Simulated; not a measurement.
**Rock-salt LiI, formation enthalpy**

Reference value: -1.400 eV/atom (measured, 298 K, copied from a table, unchecked, no zero-point or thermal correction; as tabulated in Wang et al. (2021), doi:10.1038/s41598-021-94550-5).

| level (code) | value (eV/atom) |
|---|---|
| LDA | -1.246 |
| PBE | ___ |
| PBEsol | -1.219 |
| r²SCAN | ___ |
| HSE06 | -1.330 |
| PBE0 | -1.346 |

**Question.** Some entries are withheld; supply them.

**Answer.** 
- PBE, value (eV/atom): -1.202
- r²SCAN, value (eV/atom): -1.367

Differences against the reference: LDA +0.154 eV/atom, PBE +0.198 eV/atom, PBEsol +0.181 eV/atom, r²SCAN +0.033 eV/atom, HSE06 +0.070 eV/atom, PBE0 +0.054 eV/atom.

Of the ranked levels r²SCAN (+0.033 eV/atom) comes nearest. Farthest off among them: PBE (+0.198 eV/atom). Within 0.3 eV/atom: LDA, PBE, PBEsol, r²SCAN, HSE06, PBE0. All 6 levels lie above the reference.

The measured value isn't corrected to a static lattice, so vibrations enter the comparison.  Density-functional levels without +SOC have no spin–orbit coupling, which shifts binding energies of heavy elements. PBE: an element that serves as reference has a cell well above its measured volume. Each level is taken at its own relaxed cell. Cutoffs and k meshes differ between the levels. The program's density-functional and Hartree–Fock values are scalar-relativistic unless marked +SOC, with PAW data made under PBE.

Differences are worked out from the printed values.
